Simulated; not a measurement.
# Data sheet: Sn (DFT)

Sn:
```
CELL_PARAMETERS angstrom
     -2.92817     2.92817     1.56765
      2.92817    -2.92817     1.56765
      2.92817     2.92817    -1.56765
ATOMIC_POSITIONS crystal
  Sn 0.75000 0.25000 0.50000
  Sn 0.00000 0.00000 0.00000
```

Space group I4_1/amd (No. 141), β-Sn type; conventional cell a = b = 5.856 Å, c = 3.135 Å, α = β = γ = 90.00°.

Method: PBEsol (plane waves, PAW). The cell and atoms are relaxed at this level. Other levels are named where they apply.

Cell and energy:

| Item | Value |
|---|---|
| Volume per atom | 26.88 Å³ |
| Density | 7.33 g/cm³ |

Electronic structure:

| Item | Value |
|---|---|
| Electronic character | metallic (no gap) |
| Density of states at the Fermi level | 0.46 states/eV per atom (mean over ±0.08 eV) |

Mechanics:

| Property | Value |
|---|---|
| Bulk modulus (Birch–Murnaghan fit) | 562 kbar |
| Pressure derivative B′ | 4.8 |
| Elastic constants (relaxed ions, GPa) | C11 = 75.0, C12 = 60.5, C13 = 31.0, C33 = 108, C44 = 22.7, C66 = 22.8 |
| Mechanical stability | stable (all eigenvalues of C positive) |
| Hill bulk and shear moduli | 55.9 and 19.8 GPa |
| Young's modulus | 53.1 GPa |
| Poisson's ratio | 0.34 |
| Debye temperature from the elastic constants | 183 K |

Measured values beside these (the calculation is for a static lattice, so differences also hold thermal and zero-point effects unless the basis says static lattice):

| quantity | measured | PBEsol | basis and source |
|---|---|---|---|
| B₀ (GPa) | 57.0 | 56.2 | temperature not stated; as given in Tao Chen, Fengbo Yuan, Jianchuan Liu et al., Physical Review Materials (2023), arXiv:2209.05059 |
| C11 (GPa) | 75.3 | 75.0 | temperature not stated; as given in Daniel N. Blaschke, Journal of Physics and Chemistry of Solids (2018), arXiv:1804.01586 |
| C12 (GPa) | 61.6 | 60.5 | temperature not stated; as given in Daniel N. Blaschke, Journal of Physics and Chemistry of Solids (2018), arXiv:1804.01586 |
| C13 (GPa) | 44.0 | 31.0 | temperature not stated; as given in Daniel N. Blaschke, Journal of Physics and Chemistry of Solids (2018), arXiv:1804.01586 |
| C33 (GPa) | 95.5 | 108 | temperature not stated; as given in Daniel N. Blaschke, Journal of Physics and Chemistry of Solids (2018), arXiv:1804.01586 |
| C44 (GPa) | 21.9 | 22.7 | temperature not stated; as given in Daniel N. Blaschke, Journal of Physics and Chemistry of Solids (2018), arXiv:1804.01586 |

The PBEsol relaxation kept the symmetry of its start. As this level gives no gap, shear constants depend on the k-mesh and smearing (Fermi–Dirac, 0.1 eV here). Axis ratios of metals converge slowly with the k-mesh, so a and c are less sure than the volume. On the denser mesh and wider smearing of the elastic run this cell carries a stress of 0.4 GPa. Scalar-relativistic: spin–orbit coupling is off unless named, which matters more the heavier the elements.

Potentials: the later of the program's two PAW sets.
